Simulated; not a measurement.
**Computed properties of W**

W:
```xyz
1
Lattice="-1.5845 1.5845 1.5845 1.5845 -1.5845 1.5845 1.5845 1.5845 -1.5845" Properties=species:S:1:pos:R:3 pbc="T T T"
W      0.0000     0.0000     0.0000
```

Space group Im-3m (No. 229), bcc (W type); conventional cell a = 3.1689 Å, b = 3.1689 Å, c = 3.1689 Å, α = 90.00°, β = 90.00°, γ = 90.00°.

Method: plane-wave PAW r²SCAN. The cell and atoms are relaxed at this level. Other levels are named where they apply.

### Cell and energy

```json
{
  "volume_per_atom": "15.91 Å³",
  "density": "19.19 g/cm³"
}
```

### Electronic structure

```json
{
 "electronic_character": "metallic (no gap)",
 "Density of states at the Fermi level": "0.36 states/eV per atom (mean over ±0.08 eV)",
 "Gap with spin–orbit coupling": "none (metallic)"
}
```

### Mechanics

```json
{
 "Bulk modulus (Birch–Murnaghan fit)": "319 GPa",
 "Pressure derivative B′": "4.3",
 "Elastic constants (relaxed ions, GPa)": "C11 = 556, C12 = 203, C44 = 151",
 "mechanical_stability": "stable (all eigenvalues of C positive)",
 "hill_bulk_and_shear_moduli": "320 and 161 GPa",
 "Young's modulus": "413 GPa",
 "Poisson's ratio": "0.29",
 "debye_temperature_from_the_elastic_constants": "382 K"
}
```

Measured values beside these (the calculation is for a static lattice, so differences also hold thermal and zero-point effects unless the basis says static lattice):

| quantity | measured | r²SCAN | basis and source |
|---|---|---|---|
| a (Å) | 3.160 | 3.169 | static lattice; 0 K; static lattice: zero-point anharmonic expansion removed; as given in Daniel Mejia-Rodriguez, S. B. Trickey, Physical review. B. (2018), arXiv:1807.09216 |
| B₀ (GPa) | 312 | 319 | static lattice; 0 K; zero-point energy and finite temperature contributions removed; as given in Vázquez-Parga, Fernández-Martínez, Viñes, J. Chem. Theory Comput. (2023), doi:10.1021/acs.jctc.3c00612 |
| C11 (GPa) | 533 | 556 | 0 K or low temperature; 0 K; extrapolated to 0 K; zero-point effects included; as given in Rui Wang, Xiaoxiao Ma, Linfeng Zhang et al., Physical Review Materials (2022), arXiv:2209.12322 |
| C12 (GPa) | 205 | 203 | 0 K or low temperature; 0 K; extrapolated to 0 K; zero-point effects included; as given in Rui Wang, Xiaoxiao Ma, Linfeng Zhang et al., Physical Review Materials (2022), arXiv:2209.12322 |
| C44 (GPa) | 163 | 151 | 0 K or low temperature; 0 K; extrapolated to 0 K; zero-point effects included; as given in Rui Wang, Xiaoxiao Ma, Linfeng Zhang et al., Physical Review Materials (2022), arXiv:2209.12322 |

The r²SCAN relaxation kept the symmetry of its start. The run is not spin-polarised. As this level gives no gap, shear constants depend on the k-mesh and smearing (Fermi–Dirac, 0.1 eV here). Spin–orbit coupling is left out wherever it is not named.

Potentials: the earlier of the program's two PAW sets. The files were generated under PBE; for other functionals the program regenerates the frozen cores, and for LDA and PBEsol the local potential too.
